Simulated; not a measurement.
Here is the system:

GaSb:
```cif
data_GaSb
_chemical_formula_sum 'Ga1 Sb1'
_space_group_name_H-M_alt 'P 1'
_space_group_IT_number 1
_cell_length_a 4.32182
_cell_length_b 4.32182
_cell_length_c 4.32182
_cell_angle_alpha 60.000
_cell_angle_beta 60.000
_cell_angle_gamma 60.000
loop_
_space_group_symop_operation_xyz
  'x, y, z'
loop_
_atom_site_label
_atom_site_type_symbol
_atom_site_fract_x
_atom_site_fract_y
_atom_site_fract_z
_atom_site_occupancy
Ga1 Ga 0.00000 0.00000 0.00000 1
Sb1 Sb 0.25000 0.25000 0.25000 1
```

This is the PBEsol-relaxed structure.

Problem. All from plane-wave PAW PBEsol, unless another level is named. Predict the electronic character.

Solution. no gap, with almost no states at the Fermi level (zero-gap or semimetallic).

Problem. Next, the formation energy from the elements (no fitted shifts)?

Solution. -0.12 eV/atom.

Problem. Next, the HSE06 gap on the PBEsol cell?

Solution. 0.85 eV (a hybrid on a coarse mesh can open a false gap in a semimetal).

Problem. Next, the gap with spin–orbit coupling?

Solution. none (metallic).

Space group F-43m (zinc blende). The cell was relaxed with PBEsol under the symmetry of its start. The measured gap is 0.84 eV (E0, Γ; static lattice; as given in arXiv:2302.06325), which this level misses. The references are the lowest solids computed at this level, not always the standard phases. Spin–orbit coupling is left out wherever it is not named.

Potentials: the earlier of the program's two PAW sets. The files were generated under PBE; for other functionals the program regenerates the frozen cores, and for LDA and PBEsol the local potential too.
